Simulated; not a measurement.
We consider chalcopyrite AgGaS₂, described by r²SCAN-D4 (PAW).

Numerical settings: plane-wave cutoff 560 eV, 8×8×8 k mesh, Fermi–Dirac smearing 0.01 eV, no spin polarisation, scalar-relativistic PAW data made under PBE.

Shape and atoms are relaxed at each volume.

The direct gap at Γ against volume; x = 100 ln(V/21.222 Å³). One gap is withheld.

```json
[
 {"V (Å³/atom)": "20.373", "x": "-4.08", "gap (eV)": "1.754"},
 {"V (Å³/atom)": "20.797", "x": "-2.02", "gap (eV)": "1.680"},
 {"V (Å³/atom)": "21.222", "x": "0.00", "gap (eV)": "1.613"},
 {"V (Å³/atom)": "21.646", "x": "1.98", "gap (eV)": "1.549"},
 {"V (Å³/atom)": "22.070", "x": "3.92", "gap (eV)": "?"}
]
```

Fit a straight line to the rows shown, give the volume deformation potential and predict the withheld gap.

Means of the 4 rows: x̄ = -1.030, ȳ = 1.6490 eV. Σ(x − x̄)(y − ȳ) = -0.6890 and Σ(x − x̄)² = 20.404, so the slope is -0.0338 eV per unit of x, and dE_g/d ln V = -3.4 eV. At x = 3.92: 1.6490 + (-0.0338) × (3.92 − (-1.030)) = 1.482 eV. The run gives 1.488 eV, 0.006 eV above the line, as the curve bends the same way over all rows.

Measured, for comparison: band gap 2.73 eV (temperature not stated, not corrected to a static lattice, direct or pseudo-direct at Γ; as tabulated in Ghosh et al. (2024), arXiv:2401.16805).

Spin–orbit coupling is not included.

Note: the bulk modulus comes from volumes at which shape and atoms were relaxed.
